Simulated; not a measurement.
**MgH₂+ (doublet): one geometry, many settings at angle H2–Mg1–H3 = 86.6°**

Aim: run MgH₂+ (doublet) at one geometry under a spread of methods and options, and see what each costs and gives.

The runs use an electronic-structure code, Gaussian basis; the settings change from run to run.

38 further runs of the same task are left out: 33 that didn't finish, 5 set aside as unsound or not needed.

**1. The system**

The geometry derives from a PBE0/def2-TZVP stationary point (not a proven minimum). One angle is set to the value named; bond lengths are kept.

3 atoms, charge 1, spin multiplicity 2.

Atoms are counted from 1 here; the program's logs count them from 0.

Bond lengths: Mg1–H2 1.795 Å, Mg1–H3 1.795 Å. Angles: H2–Mg1–H3 86.6°.

**2. BCCD(T) on ROHF/6-31++G****

Contents of in.yaml:

```yaml
crystal:
  periodic: [false, false, false]
  atoms:
    - {symbol: Mg, position_ang: [-0.100057, 0.000000, 0.000000]}
    - {symbol: H, position_ang: [1.206368, 0.000000, -1.231113]}
    - {symbol: H, position_ang: [1.206368, 0.000000, 1.231113]}
basis:
  gaussian: {orbitals: "6-31++G**"}
total_charge: 1
magnetization: {spin_polarized: false, initial_magnetization: 1}
hamiltonian: {pseudopotentials: {relativity: scalar}}
correlation: {method: bccd_t, electrons: outside_noble_gas}
scf: {lower_state_search: off}
```

Command:

```
> dft run in.yaml --threads 1 --pin off --events-out ev --progress --plain --max-ram 2393MiB
```

Log (excerpt; [...] marks lines left out):

```text
Functional definition: HF
  name "HF"
  cite "Fock, Z. Phys. 61, 126 (1930) doi:10.1007/BF01340294"
  parent pbe
[...]
286 factors; integrals over basis functions are off by at most 7.0e-4 eV
[...]
mean field -5459.98971482 eV, -200.6509211058 hartree, gradient 1.2e-6 eV, S^2 0.750000; 0 other end points of the search recorded, 0 dependent functions left out
5 core orbitals not correlated: weight in the atoms' cores, before any rotation towards them, 1.000 or more for the frozen orbitals, at most 0.000 for the correlated occupied ones
reference -5459.98971482 eV, -200.6509211058 hartree; 2, 1 occupied and 28, 29 virtual orbitals, 286 factors
second order -0.89103476 eV of doubles, -0.18700228 eV of singles
cycle   1  -1.30105967 eV  change   -3.0e-1 eV  update   6.1e-2
[...]
cycle  12  -1.47862291 eV  change    1.3e-6 eV  update   1.9e-6
perturbative correction -0.01227479 eV, -0.0004510900 hartree
WARN: these amplitudes may be one of several solutions (largest doubles amplitude 0.11, level shift 1.79 eV)
Total energy: -5461.48061251 eV, -200.7057105854 hartree
Relativity: scalar
Checks for a lower state left out: stability, starts, cluster_reference, orbital_swaps, neighbouring_geometries, increment
```

Wall time 0.42 s (1 thread of Arm Neoverse V1, shared host).

From the report: correlation -1.4909 eV; largest double amplitude 0.11. The report flags that the cluster equations may have other roots.

**3. CISD/cc-pVTZ-DK**

Contents of in.yaml:

```yaml
crystal:
  periodic: [false, false, false]
  atoms:
    - {symbol: Mg, position_ang: [-0.100057, 0.000000, 0.000000]}
    - {symbol: H, position_ang: [1.206368, 0.000000, -1.231113]}
    - {symbol: H, position_ang: [1.206368, 0.000000, 1.231113]}
basis:
  gaussian: {orbitals: cc-pVTZ-DK}
total_charge: 1
magnetization: {spin_polarized: false, initial_magnetization: 1}
correlation: {active_space: {ras: {orbitals: [6, 1, 55], electrons: 13, max_holes: 2, max_particles: 2}, fixed_orbitals: true}}
output: {forces: true}
```

The command is unchanged.

Log (excerpt; [...] marks lines left out):

```text
Functional definition: HF
  name "HF"
  cite "Fock, Z. Phys. 61, 126 (1930) doi:10.1007/BF01340294"
  parent pbe
[...]
342 factors; integrals over basis functions are off by at most 7.9e-4 eV
[...]
mean field -5461.38201540 eV, -200.7020872083 hartree, gradient 6.3e-6 eV, S^2 0.750000; 2 other end points of the search recorded, 0 dependent functions left out
reference -5461.38201540 eV, -200.7020872083 hartree; 7, 6 occupied and 55, 56 virtual orbitals, 342 factors
state -5463.45449883 eV, -200.7782495697 hartree
[...]
WARN: the results are in doubt because the forces break the atoms' symmetry
Total energy: -5463.45449883 eV, -200.7782495697 hartree
Relativity: scalar
Atom 0 at    -0.100057     0.000000     0.000000 Å, force     0.086035     0.000000     0.198772 eV/Å
Atom 1 at     1.206368     0.000000    -1.231113 Å, force     0.062448     0.000000     0.008833 eV/Å
Atom 2 at     1.206368     0.000000     1.231113 Å, force    -0.148483    -0.000000    -0.207605 eV/Å
Dipole moment:    -0.627787    -0.000000    -0.064981 e Å
In doubt: the forces break the atoms' symmetry
```

It took 17 s on 1 thread of Arm Neoverse V1, shared host; peak memory 0.63 GiB.

From the report: 148,734 determinants. The program marks this result as in doubt; its last lines say why.

**4. MRCISD+Q(1,5)/STO-3G**

Contents of in.yaml:

```yaml
crystal:
  periodic: [false, false, false]
  atoms:
    - {symbol: Mg, position_ang: [-0.100057, 0.000000, 0.000000]}
    - {symbol: H, position_ang: [1.206368, 0.000000, -1.231113]}
    - {symbol: H, position_ang: [1.206368, 0.000000, 1.231113]}
basis:
  gaussian: {orbitals: STO-3G, point_charges: [{charge: -1.00, position_ang: [5.946, -0.689, -0.380]}]}
total_charge: 1
magnetization: {spin_polarized: false, initial_magnetization: 1}
correlation: {method: fic_mrcisd_q, electrons: outside_noble_gas, active_space: {window: {electrons: 1, orbitals: 5}}}
accuracy: high
scf: {lower_state_search: off}
```

Same command.

Log (excerpt; [...] marks lines left out):

```text
Functional definition: HF
  name "HF"
  cite "Fock, Z. Phys. 61, 126 (1930) doi:10.1007/BF01340294"
  parent pbe
[...]
163 factors; integrals over basis functions are off by at most 5.6e-9 eV
[...]
mean field -5388.90034932 eV, -198.0384351097 hartree, gradient 3.1e-8 eV, S^2 0.750000; 0 other end points of the search recorded, 0 dependent functions left out
reference -5388.90034932 eV, -198.0384351097 hartree; 7, 6 occupied and 4, 5 virtual orbitals, 163 factors
state -5388.90034932 eV, -198.0384351097 hartree
contracted CI cycle   1: correlation 0.00000000 eV, 0.0000000000 hartree, residual 4.88e0 eV
contracted CI cycle   2: correlation -1.12161130 eV, -0.0412184549 hartree, residual 1.72e0 eV
contracted CI cycle   3: correlation -1.30337356 eV, -0.0478980948 hartree, residual 6.29e-1 eV
contracted CI cycle   4: correlation -1.32476659 eV, -0.0486842742 hartree, residual 1.71e-1 eV
[...]
contracted CI cycle   9: correlation -1.32624862 eV, -0.0487387379 hartree, residual 1.12e-4 eV
contracted CI cycle  10: correlation -1.32624862 eV, -0.0487387379 hartree, residual 2.52e-5 eV
contracted CI cycle  11: correlation -1.32624862 eV, -0.0487387379 hartree, residual 5.68e-6 eV
contracted CI cycle  12: correlation -1.32624862 eV, -0.0487387379 hartree, residual 1.72e-6 eV
contracted CI cycle  13: correlation -1.32624862 eV, -0.0487387379 hartree, residual 4.69e-7 eV
contracted CI cycle  14: correlation -1.32624862 eV, -0.0487387379 hartree, residual 1.69e-7 eV
contracted CI cycle  15: correlation -1.32624862 eV, -0.0487387379 hartree, residual 4.00e-8 eV
contracted CI cycle  16: correlation -1.32624862 eV, -0.0487387379 hartree, residual 8.96e-9 eV
state -5388.90034932 eV, -198.0384351097 hartree; corrected -5390.41031565 eV, -198.0939253487 hartree
Total energy: -5390.41031565 eV, -198.0939253487 hartree
Checks for a lower state left out: stability, starts, cluster_reference, orbital_swaps, neighbouring_geometries, increment
```

Run time: 0.18 s. Hardware: 1 thread of Arm Neoverse V1, shared host.

From the report: 5 determinants; active occupations 1.00, 0.00, 0.00, 0.00, 0.00.

**5. CCSD on ROHF/cc-pVTZ-DK**

Contents of in.yaml:

```yaml
crystal:
  periodic: [false, false, false]
  atoms:
    - {symbol: Mg, position_ang: [-0.100057, 0.000000, 0.000000]}
    - {symbol: H, position_ang: [1.206368, 0.000000, -1.231113]}
    - {symbol: H, position_ang: [1.206368, 0.000000, 1.231113]}
basis:
  gaussian: {orbitals: cc-pVTZ-DK}
total_charge: 1
magnetization: {spin_polarized: false, initial_magnetization: 1}
correlation: {method: ccsd, electrons: outside_noble_gas, diis_vectors: 1}
scf: {lower_state_search: light}
output: {forces: true}
```

The command is unchanged.

Log (excerpt; [...] marks lines left out):

```text
Functional definition: HF
  name "HF"
  cite "Fock, Z. Phys. 61, 126 (1930) doi:10.1007/BF01340294"
  parent pbe
[...]
342 factors; integrals over basis functions are off by at most 7.9e-4 eV
[...]
mean field -5461.38201540 eV, -200.7020872083 hartree, gradient 6.3e-6 eV, S^2 0.750000; 4 other end points of the search recorded, 0 dependent functions left out
determinant -5461.38201540 eV, -200.7020872083 hartree, with singles and doubles -5463.00882374 eV, -200.7618713122 hartree
determinant -5461.27125599 eV, -200.6980168751 hartree, with singles and doubles -5463.05824836 eV, -200.7636876333 hartree
determinant -5458.55045739 eV, -200.5980293706 hartree, with singles and doubles -5460.66594000 eV, -200.6757719225 hartree
determinant -5461.38201540 eV, -200.7020872083 hartree, with singles and doubles -5462.97033383 eV, -200.7604568339 hartree
[...]
5 core orbitals not correlated: weight in the atoms' cores, before any rotation towards them, 1.000 or more for the frozen orbitals, at most 0.000 for the correlated occupied ones
reference -5461.27125599 eV, -200.6980168751 hartree; 2, 1 occupied and 55, 56 virtual orbitals, 342 factors
second order -1.10477592 eV of doubles, -0.20221444 eV of singles
cycle   1  -1.49708534 eV  change   -2.9e-1 eV  update   6.0e-2
[...]
cycle  27  -1.71990531 eV  change    9.7e-8 eV  update   1.7e-7
WARN: these amplitudes may be one of several solutions (largest doubles amplitude 0.11, level shift 1.91 eV)
[...]
Total energy: -5462.99116130 eV, -200.7612222295 hartree
Relativity: scalar
Atom 0 at    -0.100057     0.000000     0.000000 Å, force    -0.065427     0.000000     0.000000 eV/Å
Atom 1 at     1.206368     0.000000    -1.231113 Å, force     0.032714    -0.000000    -0.009974 eV/Å
Atom 2 at     1.206368     0.000000     1.231113 Å, force     0.032714     0.000000     0.009974 eV/Å
Dipole moment:    -0.632896     0.000000    -0.000000 e Å
```

Run time: 5 s. Hardware: 1 thread of Arm Neoverse V1, shared host.

From the report: correlation -1.7199 eV; T1 0.056; largest double amplitude 0.11. The report flags that the cluster equations may have other roots.

**6. BCCD(T) on UHF/def2-mTZVP**

Contents of in.yaml:

```yaml
crystal:
  periodic: [false, false, false]
  atoms:
    - {symbol: Mg, position_ang: [-0.100057, 0.000000, 0.000000]}
    - {symbol: H, position_ang: [1.206368, 0.000000, -1.231113]}
    - {symbol: H, position_ang: [1.206368, 0.000000, 1.231113]}
basis:
  gaussian: {orbitals: def2-mTZVP}
total_charge: 1
magnetization: {spin_polarized: true, initial_magnetization: 1}
hamiltonian: {pseudopotentials: {relativity: none}}
correlation: {method: bccd_t, electrons: outside_noble_gas, diis_vectors: 4}
```

Launched as before.

Log (excerpt; [...] marks lines left out):

```text
Functional definition: HF
  name "HF"
  cite "Fock, Z. Phys. 61, 126 (1930) doi:10.1007/BF01340294"
  parent pbe
[...]
220 factors; integrals over basis functions are off by at most 1.9e-4 eV
[...]
mean field -5453.00398136 eV, -200.3942001363 hartree, gradient 7.0e-6 eV, S^2 0.939058; 1 other end points of the search recorded, 0 dependent functions left out
determinant -5453.00398136 eV, -200.3942001363 hartree, with singles and doubles -5453.75472136 eV, -200.4217893223 hartree
determinant -5449.72503467 eV, -200.2737010678 hartree, with singles and doubles -5451.30395236 eV, -200.3317252227 hartree
5 core orbitals not correlated: weight in the atoms' cores, before any rotation towards them, 1.000 or more for the frozen orbitals, at most 0.000 for the correlated occupied ones
reference -5453.00398136 eV, -200.3942001363 hartree; 2, 1 occupied and 13, 14 virtual orbitals, 220 factors
second order -0.35663818 eV of doubles, -0.00000000 eV of singles
cycle   1  -0.75492613 eV  change   -3.3e-2 eV  update   1.7e-2
[...]
cycle  12  -0.75319300 eV  change   -4.0e-7 eV  update   1.7e-6
perturbative correction -0.00788931 eV, -0.0002899270 hartree
Total energy: -5453.76506368 eV, -200.4221693953 hartree
```

It took 0.39 s on 1 thread of Arm Neoverse V1, shared host.

From the report: ⟨S²⟩ of the determinant 0.939 (pure doublet: 0.75); correlation -0.7611 eV; largest double amplitude 0.14.

**7. CCSD on ROHF/cc-pVDZ**

Contents of in.yaml:

```yaml
crystal:
  periodic: [false, false, false]
  atoms:
    - {symbol: Mg, position_ang: [-0.100057, 0.000000, 0.000000]}
    - {symbol: H, position_ang: [1.206368, 0.000000, -1.231113]}
    - {symbol: H, position_ang: [1.206368, 0.000000, 1.231113]}
basis:
  gaussian: {orbitals: cc-pVDZ}
total_charge: 1
magnetization: {spin_polarized: false, initial_magnetization: 1}
correlation: {method: ccsd, electrons: all}
accuracy: high
scf: {lower_state_search: off}
```

The command is unchanged.

Log (excerpt; [...] marks lines left out):

```text
Functional definition: HF
  name "HF"
  cite "Fock, Z. Phys. 61, 126 (1930) doi:10.1007/BF01340294"
  parent pbe
[...]
564 factors; integrals over basis functions are off by at most 3.2e-9 eV
[...]
mean field -5452.72672637 eV, -200.3840112032 hartree, gradient 1.9e-8 eV, S^2 0.750000; 0 other end points of the search recorded, 0 dependent functions left out
reference -5452.72672637 eV, -200.3840112032 hartree; 7, 6 occupied and 21, 22 virtual orbitals, 564 factors
second order -1.03639572 eV of doubles, -0.19589040 eV of singles
cycle   1  -1.43841028 eV  change   -2.9e-1 eV  update   6.0e-2
[...]
cycle  23  -1.65797052 eV  change  -9.3e-10 eV  update  4.0e-10
WARN: these amplitudes may be one of several solutions (largest doubles amplitude 0.12, level shift 1.87 eV)
Total energy: -5454.38469689 eV, -200.4449404959 hartree
Checks for a lower state left out: stability, starts, cluster_reference, orbital_swaps, neighbouring_geometries, increment
```

Wall time 0.82 s (1 thread of Arm Neoverse V1, shared host).

From the report: correlation -1.6580 eV; T1 0.028; largest double amplitude 0.12. The report flags that the cluster equations may have other roots.

**8. CASSCF(3,3)/def2-mTZVP**

Contents of in.yaml:

```yaml
crystal:
  periodic: [false, false, false]
  atoms:
    - {symbol: Mg, position_ang: [-0.100057, 0.000000, 0.000000]}
    - {symbol: H, position_ang: [1.206368, 0.000000, -1.231113]}
    - {symbol: H, position_ang: [1.206368, 0.000000, 1.231113]}
basis:
  gaussian: {orbitals: def2-mTZVP, fitting: {mean_field: def2-universal-jkfit}, point_charges: [{charge: -1.00, position_ang: [6.144, 0.873, 0.287]}]}
total_charge: 1
magnetization: {spin_polarized: false, initial_magnetization: 1}
hamiltonian: {pseudopotentials: {relativity: none}}
correlation: {active_space: {window: {electrons: 3, orbitals: 3}, states: [{multiplicity: 2, weights: [1, 0.5]}], root: 1}}
```

Launched as before.

Log:

```text
Functional definition: HF
  name "HF"
  cite "Fock, Z. Phys. 61, 126 (1930) doi:10.1007/BF01340294"
  parent pbe
  exchange = exact_x
  correlation = 0
148 factors; integrals over basis functions are off by at most 1.1e0 eV
mean field evaluation 1: about -5454.4184 eV, gradient 4.0e0 eV
mean field evaluation 2: about -5454.5318 eV, gradient 9.7e-1 eV
mean field evaluation 4: about -5454.5381 eV, gradient 8.6e-2 eV
mean field evaluation 8: about -5454.5374 eV, gradient 3.4e-3 eV
mean field -5454.66052053 eV, -200.4550768278 hartree, gradient 9.7e-7 eV, S^2 0.750000; 0 other end points of the search recorded, 0 dependent functions left out
reference -5454.66052053 eV, -200.4550768278 hartree; 7, 6 occupied and 13, 14 virtual orbitals, 148 factors
state -5455.58311337 eV, -200.4889814893 hartree
state -5453.42781739 eV, -200.4097758229 hartree
Total energy: -5453.42781739 eV, -200.4097758229 hartree
```

Wall time 0.12 s (1 thread of Arm Neoverse V1, shared host).

From the report: 9 determinants; active occupations (of the averaged states) 1.68, 1.06, 0.26.

**9. MRCISD+Q(5,3)/def2-SVP**

Contents of in.yaml:

```yaml
crystal:
  periodic: [false, false, false]
  atoms:
    - {symbol: Mg, position_ang: [-0.100057, 0.000000, 0.000000]}
    - {symbol: H, position_ang: [1.206368, 0.000000, -1.231113]}
    - {symbol: H, position_ang: [1.206368, 0.000000, 1.231113]}
basis:
  gaussian: {orbitals: def2-SVP}
total_charge: 1
magnetization: {spin_polarized: false, initial_magnetization: 1}
correlation: {method: fic_mrcisd_q, electrons: valence, active_space: {window: {electrons: 5, orbitals: 3}}}
scf: {lower_state_search: full}
```

The command is unchanged.

Log (excerpt; [...] marks lines left out):

```text
Functional definition: HF
  name "HF"
  cite "Fock, Z. Phys. 61, 126 (1930) doi:10.1007/BF01340294"
  parent pbe
[...]
246 factors; integrals over basis functions are off by at most 5.7e-4 eV
[...]
mean field -5450.79522835 eV, -200.3130299600 hartree, gradient 1.0e-6 eV, S^2 0.750000; 3 other end points of the search recorded, 0 dependent functions left out
reference -5450.69919669 eV, -200.3095008618 hartree; 7, 6 occupied and 21, 22 virtual orbitals, 246 factors
state -5450.79522835 eV, -200.3130299600 hartree
contracted CI cycle   1: correlation 0.00000000 eV, 0.0000000000 hartree, residual 8.58e0 eV
contracted CI cycle   2: correlation -1.22438992 eV, -0.0449954996 hartree, residual 2.62e0 eV
contracted CI cycle   3: correlation -1.36066421 eV, -0.0500034874 hartree, residual 8.30e-1 eV
contracted CI cycle   4: correlation -1.37962055 eV, -0.0507001201 hartree, residual 3.35e-1 eV
contracted CI cycle   5: correlation -1.38267539 eV, -0.0508123833 hartree, residual 1.26e-1 eV
contracted CI cycle   6: correlation -1.38306706 eV, -0.0508267771 hartree, residual 4.61e-2 eV
contracted CI cycle   7: correlation -1.38312851 eV, -0.0508290352 hartree, residual 1.90e-2 eV
contracted CI cycle   8: correlation -1.38313631 eV, -0.0508293218 hartree, residual 7.79e-3 eV
contracted CI cycle   9: correlation -1.38313727 eV, -0.0508293570 hartree, residual 2.92e-3 eV
contracted CI cycle  10: correlation -1.38313740 eV, -0.0508293620 hartree, residual 9.22e-4 eV
state -5450.79522835 eV, -200.3130299600 hartree; corrected -5452.26543908 eV, -200.3670592080 hartree
WARN: 2 active orbitals are nearly empty or full. The corrections depend on them more than the energy does, and are more stable in an active space without them
Total energy: -5452.26543908 eV, -200.3670592080 hartree
```

Run time: 0.58 s. Hardware: 1 thread of Arm Neoverse V1, shared host.

From the report: 3 determinants; active occupations 2.00, 2.00, 1.00. 

**10. CCSD/pcseg-2**

Contents of in.yaml:

```yaml
crystal:
  periodic: [false, false, false]
  atoms:
    - {symbol: Mg, position_ang: [-0.100057, 0.000000, 0.000000]}
    - {symbol: H, position_ang: [1.206368, 0.000000, -1.231113]}
    - {symbol: H, position_ang: [1.206368, 0.000000, 1.231113]}
basis:
  gaussian: {orbitals: pcseg-2}
total_charge: 1
magnetization: {spin_polarized: false, initial_magnetization: 1}
hamiltonian: {xc: {name: PBE}, pseudopotentials: {relativity: scalar}}
correlation: {method: ccsd, electrons: outside_noble_gas}
```

Same command.

Log (excerpt; [...] marks lines left out):

```text
Functional definition: PBE
  name "PBE"
  cite "Perdew, Burke & Ernzerhof, Phys. Rev. Lett. 77, 3865 (1996) doi:10.1103/PhysRevLett.77.3865"
  parent pbe
[...]
311 factors; integrals over basis functions are off by at most 9.0e-4 eV
[...]
mean field -5470.69114427 eV, -201.0441913843 hartree, gradient 3.7e-7 eV, S^2 0.750000; 0 other end points of the search recorded, 0 dependent functions left out
5 core orbitals not correlated: weight in the atoms' cores, before any rotation towards them, 1.000 or more for the frozen orbitals, at most 0.000 for the correlated occupied ones
reference -5460.25292664 eV, -200.6605939618 hartree; 2, 1 occupied and 40, 41 virtual orbitals, 311 factors
second order -1.08890837 eV of doubles, -0.27741828 eV of singles
cycle   1  -1.53645159 eV  change   -2.7e-1 eV  update   5.8e-2
[...]
cycle  12  -1.73419418 eV  change    2.2e-6 eV  update   1.6e-6
WARN: these amplitudes may be one of several solutions (largest doubles amplitude 0.12, level shift 1.86 eV)
Total energy: -5461.98712082 eV, -200.7243244223 hartree
Relativity: scalar
```

Run time: 1.2 s. Hardware: 1 thread of Arm Neoverse V1, shared host.

From the report: correlation -1.7342 eV; T1 0.054; largest double amplitude 0.12. The orbitals are Kohn-Sham ones, so correlation energy and T1 don't compare with those on Hartree-Fock orbitals. The report flags that the cluster equations may have other roots.

**11. The runs in one table**

 † marks a result that the program doubts.

```tsv
level	correlated	functions	energy (eV)	time
BCCD(T) on ROHF/6-31++G** (relativity set) †	outside noble gas	35	-5461.4806	0.42 s
CISD/cc-pVTZ-DK †	all	62	-5463.4545	17 s
MRCISD+Q(1,5)/STO-3G (beside a point charge)	outside noble gas	11	-5390.4103	0.18 s
CCSD on ROHF/cc-pVTZ-DK †	outside noble gas	62	-5462.9912	5 s
BCCD(T) on UHF/def2-mTZVP	outside noble gas	20	-5453.7651	0.39 s
CCSD on ROHF/cc-pVDZ †	all	28	-5454.3847	0.82 s
CASSCF(3,3)/def2-mTZVP (excited root 1 of an average, beside a point charge)		20	-5453.4278	0.12 s
MRCISD+Q(5,3)/def2-SVP †	valence	28	-5452.2654	0.58 s
CCSD/pcseg-2 (on PBE orbitals, relativity set) †	outside noble gas	47	-5461.9871	1.2 s
```

**12. Results**

| quantity | value |
| --- | --- |
| runs | 9 |
| quickest | CASSCF(3,3)/def2-mTZVP (excited root 1 of an average, beside a point charge), 0.12 s |
| slowest | CISD/cc-pVTZ-DK †, 17 s |

**Reading.** Total energies in different bases, with other cores or another treatment of relativity can't be set against each other. CISD/cc-pVTZ-DK † took 138 times as long as CASSCF(3,3)/def2-mTZVP (excited root 1 of an average, beside a point charge); the jobs differ in more than the method.
